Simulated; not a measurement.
## Lattice parameter a of some cubic elemental metals

Method: PBEsol (PAW). References are measured values corrected to a static lattice. The table is a random draw of 14 from 25 solids with such references.

Values in Å.

```json
[
 {"solid": "fcc Pb", "reference": "4.902¶", "PBEsol": "4.933", "error (%)": "+0.63"},
 {"solid": "fcc Pt", "reference": "3.913", "PBEsol": "3.918", "error (%)": "+0.13"},
 {"solid": "fcc Au", "reference": "4.062", "PBEsol": "4.083", "error (%)": "+0.52"},
 {"solid": "fcc Al", "reference": "4.018", "PBEsol": "4.014", "error (%)": "-0.10"},
 {"solid": "fcc Ni", "reference": "3.508", "PBEsol": "3.463", "error (%)": "-1.28"},
 {"solid": "bcc Fe", "reference": "2.853", "PBEsol": "2.788", "error (%)": "-2.28"},
 {"solid": "bcc Ba", "reference": "4.995¶", "PBEsol": "4.881", "error (%)": "-2.28"},
 {"solid": "bcc K", "reference": "5.212¶", "PBEsol": "5.215", "error (%)": "+0.06"},
 {"solid": "bcc Cr (run non-magnetic)", "reference": "2.877", "PBEsol": "2.815", "error (%)": "-2.16"},
 {"solid": "fcc Rh", "reference": "3.794", "PBEsol": "3.780", "error (%)": "-0.37"},
 {"solid": "bcc Li", "reference": "3.449¶", "PBEsol": "3.434", "error (%)": "-0.43"},
 {"solid": "bcc Rb", "reference": "5.576¶", "PBEsol": "5.569", "error (%)": "-0.13"},
 {"solid": "fcc Ca", "reference": "5.553¶", "PBEsol": "5.455", "error (%)": "-1.76"},
 {"solid": "fcc Ir", "reference": "3.831", "PBEsol": "3.830", "error (%)": "-0.03"}
]
```

Over these 14 solids the mean error is -0.68 %, the mean absolute error 0.87 % (median 0.48 %), and the worst case bcc Ba at -2.28 %; the value is below the reference in 10 of 14 cases. Over all 25, from unrounded values, the mean error is -0.72 % and the mean absolute error 0.83 % (median 0.51 %).

All these references are brought to a static lattice.

Spin–orbit coupling is left out, also for the solids with elements from indium on (fcc Pb, fcc Pt, fcc Au, bcc Ba, fcc Ir); its size isn't shown.

¶ marks references of a special kind: fcc Pb, 4.902 Å (measured, low-temperature or extrapolated to 0 K; zero-point anharmonic expansion removed, our sources range from 4.902 to 4.912; as tabulated in Csonka et al. (2009), arXiv:0903.4037); bcc Ba, 4.995 Å (measured, low-temperature or extrapolated to 0 K; zero-point anharmonic expansion removed, our sources range from 4.995 to 5.004; as tabulated in Csonka et al. (2009), arXiv:0903.4037); bcc K, 5.212 Å (measured, low-temperature or extrapolated to 0 K; zero-point anharmonic expansion removed; as tabulated in Csonka et al. (2009), arXiv:0903.4037); bcc Li, 3.449 Å (measured, low-temperature or extrapolated to 0 K; zero-point anharmonic expansion removed, our sources range from 3.443 to 3.453; as tabulated in Csonka et al. (2009), arXiv:0903.4037); bcc Rb, 5.576 Å (measured, low-temperature or extrapolated to 0 K; zero-point anharmonic expansion removed; as tabulated in Csonka et al. (2009), arXiv:0903.4037); fcc Ca, 5.553 Å (measured, low-temperature or extrapolated to 0 K; zero-point anharmonic expansion removed; as tabulated in Csonka et al. (2009), arXiv:0903.4037).

Differences are worked out from the printed values.

Caveats: bcc Cr was run without magnetic moments, while the measured metal has a spin-density wave. The program's density-functional and Hartree–Fock values are scalar-relativistic unless marked +SOC, with PAW data made under PBE.

The program's runs of these crystals have no spin polarisation, but for fcc Ni, bcc Fe.

Density-functional runs with spin start from parallel moments for fcc Ni, parallel moments for bcc Fe.

Not in this set, of the elemental metals with a reference value in our tables and a result at some level: 19 for a reference at room or unstated temperature. These can be a level's best or worst cases. Solids without a released value at any level aren't counted. Layered and molecular crystals are counted apart. The metals Ce to Yb are counted apart.

References as tabulated in Mejia-Rodriguez and Trickey (2018), arXiv:1807.09216; Csonka et al. (2009), arXiv:0903.4037; Levämäki et al. (2014), arXiv:1402.3671.
